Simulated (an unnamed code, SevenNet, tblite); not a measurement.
# Ladder of methods for the equilibrium lattice constant a of rock-salt NaCl

Reference value: 5.569 Å (measured, static lattice: zero-point anharmonic expansion removed; as tabulated in Mejia-Rodriguez and Trickey (2018), arXiv:1807.09216).

### Question
Which of these levels comes closest to the reference?
A) PBE0 (unnamed code)
B) r²SCAN (unnamed code)
C) GFN2-xTB (tblite)
D) SevenNet-l3i5 (SevenNet)

### Answer
C, GFN2-xTB (tblite)

```
level (code)              value (Å)  error (%)
------------------------  ---------  ---------
GFN2-xTB (tblite)             5.559      -0.18
SevenNet-l3i5 (SevenNet)      5.691      +2.19
r²SCAN (unnamed code)               5.608      +0.70
PBE0 (unnamed code)                 5.649      +1.44
```

The best agreement in this table is that of GFN2-xTB (-0.18 %). SevenNet-l3i5 (+2.19 %) lies farthest from it. Within 1 %: GFN2-xTB, r²SCAN.

GFN2-xTB: the method was fitted mainly to molecules. GFN2-xTB: the run uses a supercell at the zone centre in place of a k mesh. Cutoffs and k meshes differ between the levels. The unnamed code's density-functional and Hartree–Fock values are scalar-relativistic unless marked +SOC, with PAW data made under PBE.

Machine-learned potentials (SevenNet-l3i5) are trained on DFT data, which may include these solids.

Differences are worked out from the printed values.
